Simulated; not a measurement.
**Al₂H₂ (singlet): trial inputs and their diagnosis at distance Al1–H3 = 3.533 Å**

3 inputs are run for Al₂H₂ (singlet) as typed; the log has to tell whether the result can be used and what must change.

Computed with an electronic-structure code, Gaussian basis. Level: the settings change from run to run.

20 further runs of the same task are left out: 13 that didn't finish, 7 set aside as unsound or not needed.

**1. The system**

The geometry derives from a PBE0/def2-TZVP stationary point (not a proven minimum). One bond is set to the value named and the two fragments are kept rigid.

4 atoms, charge 0, spin multiplicity 1.

Atoms are counted from 1 here; the program's logs count them from 0.

Bond lengths: Al1–Al2 2.635 Å, Al2–H4 1.622 Å. Angles: Al1–Al2–H4 120.2°.

**2. Try 1**

File in.yaml:

```yaml
crystal:
  periodic: [false, false, false]
  atoms:
    - {symbol: Al, position_ang: [0.000000, -0.181014, 1.287733]}
    - {symbol: Al, position_ang: [0.000000, 0.125994, -1.329045]}
    - {symbol: H, position_ang: [0.000000, 2.644261, 3.409032]}
    - {symbol: H, position_ang: [0.000000, -1.171408, -2.303172]}
basis:
  gaussian: {orbitals: 6-31G}
magnetization: {spin_polarized: false}
correlation: {method: ccsd_t, frozen_orbitals: {Al: 20}}
output: {forces: true}
```

Launch:

```
dft run in.yaml --threads 1 --pin off --events-out ev --progress --plain --max-ram 2393MiB
```

The program printed:

```text
Functional definition: HF
  name "HF"
  cite "Fock, Z. Phys. 61, 126 (1930) doi:10.1007/BF01340294"
  parent pbe
  exchange = exact_x
  correlation = 0
Error: "frozen_orbitals" has no count for H
```

It took 0.03 s on 1 thread of Arm Neoverse V1, shared host.

**Diagnosis.** The run was refused. The frozen-orbital counts are incomplete or too large. Cure: leave frozen_orbitals out, or give each element a count that its core has.

**3. Try 2**

File in.yaml:

```yaml
crystal:
  periodic: [false, false, false]
  atoms:
    - {symbol: Al, position_ang: [0.000000, -0.181014, 1.287733]}
    - {symbol: Al, position_ang: [0.000000, 0.125994, -1.329045]}
    - {symbol: H, position_ang: [0.000000, 2.644261, 3.409032]}
    - {symbol: H, position_ang: [0.000000, -1.171408, -2.303172]}
basis:
  gaussian: {orbitals: 6-31G}
correlation: {active_space: {window: {electrons: 2, orbitals: 2}, states: [{multiplicity: 1, irrep: Sigma, weights: [1]}]}}
scf: {lower_state_search: light}
```

Launched as before.

The program printed:

```text
Functional definition: HF
  name "HF"
  cite "Fock, Z. Phys. 61, 126 (1930) doi:10.1007/BF01340294"
  parent pbe
  exchange = exact_x
  correlation = 0
the irreps are read with x along [0.000, 1.000, 0.000], y along [0.000, 0.000, 1.000] and z along [1.000, 0.000, 0.000] of the geometry given
601 factors; integrals over basis functions are off by at most 1.9e-7 eV
mean field evaluation 1: about -13187.7416 eV, gradient 1.3e1 eV
mean field evaluation 2: about -13187.7420 eV, gradient 1.3e1 eV
mean field evaluation 4: about -13189.8612 eV, gradient 1.6e0 eV
mean field evaluation 8: about -13189.9013 eV, gradient 1.1e-3 eV
mean field evaluation 16: about -13172.3942 eV, gradient 8.2e0 eV
mean field -13189.90128333 eV, -484.7199317261 hartree, gradient 1.3e-6 eV, S^2 0.000000; 1 other end points of the search recorded, 0 dependent functions left out
reference -13189.90128333 eV, -484.7199317261 hartree; 14, 14 occupied and 16, 16 virtual orbitals, 601 factors
Error: the irrep Sigma is not accepted for these orbitals, which take A', A'', or 1 to 2
```

It took 0.3 s on 1 thread of Arm Neoverse V1, shared host.

**Diagnosis.** The run stopped with an error. The symmetry label isn't in the molecule's group. Fix: name an irrep that the log lists.

**4. Try 3**

File in.yaml:

```yaml
crystal:
  periodic: [false, false, false]
  atoms:
    - {symbol: Al, position_ang: [0.000000, 0.125994, -1.279045]}
    - {symbol: Al, position_ang: [0.000000, 0.125994, -1.329045]}
    - {symbol: H, position_ang: [0.000000, 2.644261, 3.409032]}
    - {symbol: H, position_ang: [0.000000, -1.171408, -2.303172]}
basis:
  gaussian: {orbitals: 6-31G}
magnetization: {spin_polarized: true, initial_magnetization: 0}
hamiltonian: {xc: hf}
output: {orbitals: {seedname: orbitals}}
```

The command is unchanged.

The program printed, cut to the lines that bear on the results:

```text
Functional definition: HF
  name "HF"
  cite "Fock, Z. Phys. 61, 126 (1930) doi:10.1007/BF01340294"
  parent pbe
[...]
349 factors; integrals over basis functions are off by at most 1.0e-4 eV
[...]
a density is far from that of the atoms, so the factors are made again for it
416 factors; integrals over basis functions are off by at most 1.3e-5 eV
[...]
mean field 23984.49264833 eV, 881.4138475530 hartree, gradient 3.6e-5 eV, S^2 1.147590; 0 other end points of the search recorded, 1 dependent functions left out
reference 23984.49264833 eV, 881.4138475530 hartree; 14, 14 occupied and 15, 15 virtual orbitals, 416 factors
Total energy: 23984.49264833 eV, 881.4138475530 hartree
```

Run time: 1.6 s. Hardware: 1 thread of Arm Neoverse V1, shared host.

What is wrong: The run converged, which proves nothing about the input. One atom lies on top of another. The shortest distance is 0.05 Å, against 1.62 Å in the geometry of step 1. Its energy belongs to another geometry. Cure: restore its position.

**5. How the runs ended**

| try | level | ended | cause | time |
| --- | --- | --- | --- | --- |
| 1 | CCSD(T) on RHF/6-31G | refused | the frozen-orbital counts are incomplete or too large | 0.03 s |
| 2 | CASSCF(2,2)/6-31G | stopped by an error | the symmetry label isn't in the molecule's group | 0.3 s |
| 3 | HF/6-31G | converged | one atom lies on top of another | 1.6 s |

1 refused, 1 stopped by an error, 1 converged. The input that converges on a wrong geometry or spin is the dangerous one: no error points at it, so geometry and ⟨S²⟩ have to be checked.
